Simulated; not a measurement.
Results of r²SCAN-D4 (plane waves, PAW) for 1T (CdI2-type) ZrSe2.

Settings: plane-wave cutoff 560 eV, 12×12×6 k mesh (along the axes of the cell as run), Fermi–Dirac smearing 0.01 eV, scalar-relativistic PAW data made under PBE.

The cell is scaled about its equilibrium volume:

Shape and atoms are relaxed at each volume.

```json
[
 {"V (Å³/atom)": "25.013", "P (GPa)": "1.23", "direct gap at Γ (eV)": "1.273", "smallest gap on the k mesh (eV)": "0.496", "c (Å)": "6.092"},
 {"V (Å³/atom)": "25.534", "P (GPa)": "0.54", "direct gap at Γ (eV)": "1.350", "smallest gap on the k mesh (eV)": "0.607", "c (Å)": "6.176"},
 {"V (Å³/atom)": "26.055", "P (GPa)": "0.00", "direct gap at Γ (eV)": "1.419", "smallest gap on the k mesh (eV)": "0.706", "c (Å)": "6.263"},
 {"V (Å³/atom)": "26.576", "P (GPa)": "-0.41", "direct gap at Γ (eV)": "1.427", "smallest gap on the k mesh (eV)": "0.745", "c (Å)": "6.358"},
 {"V (Å³/atom)": "27.097", "P (GPa)": "-0.70", "direct gap at Γ (eV)": "1.435", "smallest gap on the k mesh (eV)": "0.775", "c (Å)": "6.458"}
]
```

The fundamental gap (0.71 eV at the equilibrium volume, with added k points) lies elsewhere than Γ–Γ.

Measured, for comparison: band gap 1.18 eV (temperature not stated, not corrected to a static lattice, fundamental, indirect, our sources range from 0.90 to 1.20; as tabulated in Rybak et al. (2022), arXiv:2210.12074).

Note: the bulk modulus comes from volumes at which shape and atoms were relaxed.

Spin–orbit coupling is not included.
